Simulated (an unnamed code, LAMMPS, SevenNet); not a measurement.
hcp Zn, elastic constant C33

Reference value: 68.5 GPa (measured, 0 K, extrapolated to 0 K; zero-point effects included; as tabulated in Galib et al. (2023), arXiv:2209.08184).

**Question.** What do Lennard-Jones jacobson2022, SevenNet-l3i5, LDA, BLYP, PBE, PBEsol, revPBE, RPBE, PBE-D3(BJ), r²SCAN, r²SCAN+rVV10 give, and how far is each from the reference?

**Answer.** 
```tsv
level (code)	value (GPa)	cell (Å³/atom)	difference (%)
Lennard-Jones jacobson2022 (LAMMPS)	241	14.86	+252
SevenNet-l3i5	57.7	15.48	-15.8
LDA (unnamed code)	92.8	13.62	+35
BLYP (unnamed code)	20.1	18.30	-71
PBE (unnamed code)	65.4	15.24	-4.5
PBEsol (unnamed code)	82.8	14.22	+21
revPBE (unnamed code)	57.6	15.76	-15.9
RPBE (unnamed code)	54.7	15.97	-20
PBE-D3(BJ) (unnamed code)	79.3	14.30	+15.8
r²SCAN (unnamed code)	71.7	14.47	+4.7
r²SCAN+rVV10 (unnamed code)	79.3	14.21	+15.8
```

Leaving aside Lennard-Jones jacobson2022 (doubt noted below): Once the reference is moved by up to 3.3 % (a margin picked here for doubts on the reference and the settings, and for temperature and zero-point motion) and values within 1.7 % count as equal, the nearest can be PBE (-4.5 %) or r²SCAN (+4.7 %). Among them BLYP (-71 %) misses by most. Within 10 %: PBE, r²SCAN.

The reference isn't brought to a static lattice, while the calculations are for one, so the differences are not the levels' errors alone.  Lennard-Jones jacobson2022: the cell has another shape than the first-principles one, perhaps another minimum in the same group. BLYP: the relaxed cell is stretched far along c (c = 6.11 Å, against 5.03 Å in PBE, at nearly the same a), and its low C33 belongs to that cell. PBE-D3(BJ): the dispersion coefficients are held fixed in the derivatives. Each level is taken at its own relaxed cell. Cutoffs differ between the levels. The unnamed code's density-functional and Hartree–Fock values are scalar-relativistic unless marked +SOC, with PAW data made under PBE.

Empirical potentials (Lennard-Jones jacobson2022) are fitted to chosen data: where that held the value shown, agreement is built in, and what lay outside the fit can be far off. Machine-learned potentials (SevenNet-l3i5) are trained on DFT data: a solid inside that data is no test of them.

Differences are worked out from the printed values.

The unnamed code is a quantum-chemistry and plane-wave program.
